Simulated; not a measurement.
Chalcopyrite AgAlSe₂, treated with LDA (PAW).

Run with plane-wave cutoff 520 eV, 8×8×8 k mesh, Fermi–Dirac smearing 0.01 eV, no spin polarisation, scalar-relativistic PAW data made under PBE.

Shape and atoms are relaxed at each volume.

The direct gap at Γ against volume; x = 100 ln(V/23.291 Å³). One gap is withheld.

```csv
V (Å³/atom),x,gap (eV)
22.359,-4.08,?
22.825,-2.02,1.122
23.291,0.00,1.050
23.757,1.98,0.983
24.223,3.92,0.920
```

Task: Fit a straight line to the rows shown, give the volume deformation potential and predict the withheld gap.

Result: Means of the 4 rows: x̄ = 0.970, ȳ = 1.0188 eV. Σ(x − x̄)(y − ȳ) = -0.6665 and Σ(x − x̄)² = 19.604, so the slope is -0.0340 eV per unit of x, and dE_g/d ln V = -3.4 eV. At x = -4.08: 1.0188 + (-0.0340) × (-4.08 − (0.970)) = 1.190 eV. The run gives 1.195 eV, 0.005 eV above the line.

Measured, for comparison: band gap 2.55 eV (temperature not stated, not corrected to a static lattice, direct or pseudo-direct at Γ; as tabulated in Ghosh et al. (2024), arXiv:2401.16805).

Spin–orbit coupling is not included.

Note: the bulk modulus comes from volumes at which shape and atoms were relaxed.
